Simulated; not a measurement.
NbAu₂ in space group P6/mmm (No. 191; Nb on 1a, Au on 2d), plane-wave PAW PBE, all energies at zero smearing, with the estimated change up to a 700 eV cutoff added, with one set of potentials and settings (totals compare only within such a set). Cell of 3 atoms (1 Nb, 2 Au): -30851.411 eV.

```tsv
element	reference phase	E (eV/atom)
Nb	Im-3m, 1 atoms in the cell	-4552.2836
Au	Fm-3m, 1 atoms in the cell	-13149.3277
```

Formation energy per atom, worked out: (-30851.411 − 1×(-4552.2836) − 2×(-13149.3277))/3 = -0.157 eV/atom (-15 kJ per mol of atoms), at 0 K, without zero-point energy or fitted corrections.

Measured, for comparison: ΔH_f (eV/atom) -0.14 [room temperature; 298 K; as given in Amanda Wang, Ryan Kingsbury, Matthew McDermott et al., Scientific Reports (2021), doi:10.1038/s41598-021-94550-5] against -0.16. The calculation is for a static lattice.

The first step of the workflow began from a Materials Project structure, measured or hypothetical; the Crystallography Open Database files this formula in space group No. 191, but the cells were not matched. Its standing as an ambient phase is unchecked. Symmetry was held in the PBE relaxation; its stability against distortions is not shown here. The run is not spin-polarised. The references are the lowest solids computed at this level, not always the standard phases. Spin–orbit coupling is left out wherever it is not named.

Potentials: the later of the program's two PAW sets.
